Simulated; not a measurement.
FePt (L1₀ or tetragonal B2, P4/mmm), r²SCAN in a plane-wave PAW code, all energies at zero smearing, with the estimated change up to a 700 eV cutoff added, with one set of potentials and settings (totals compare only within such a set). Cell of 2 atoms (1 Fe, 1 Pt): -17024.830 eV.

```json
[
 {"element": "Fe", "reference phase": "Im-3m, 1 atoms in the cell, spin-polarised", "E (eV/atom)": "-4485.8927"},
 {"element": "Pt", "reference phase": "Fm-3m, 1 atoms in the cell", "E (eV/atom)": "-12538.2501"}
]
```

Formation energy per atom, worked out: (-17024.830 − 1×(-4485.8927) − 1×(-12538.2501))/2 = -0.344 eV/atom (-33 kJ per mol of atoms), at 0 K, without zero-point energy or fitted corrections.

Measured, for comparison: ΔH_f (eV/atom) -0.24 [room temperature; 298 K; as given in Amanda Wang, Ryan Kingsbury, Matthew McDermott et al., Scientific Reports (2021), doi:10.1038/s41598-021-94550-5] against -0.34. The calculation is for a static lattice.

Symmetry was held in the r²SCAN relaxation. The final state is ferromagnetic, chosen from 5 collinear starts compared on coarse meshes (ties went to the first, and starts can fall back to one state), not a proven ground state. Textbook magnetic order: ferromagnetic. Other orbital occupations within this spin state were not tried. The references are the lowest solids computed at this level, not always the standard phases. Spin–orbit coupling is left out wherever it is not named.

Potentials: the earlier of the program's two PAW sets. The files were generated under PBE; for other functionals the program regenerates the frozen cores, and for LDA and PBEsol the local potential too.
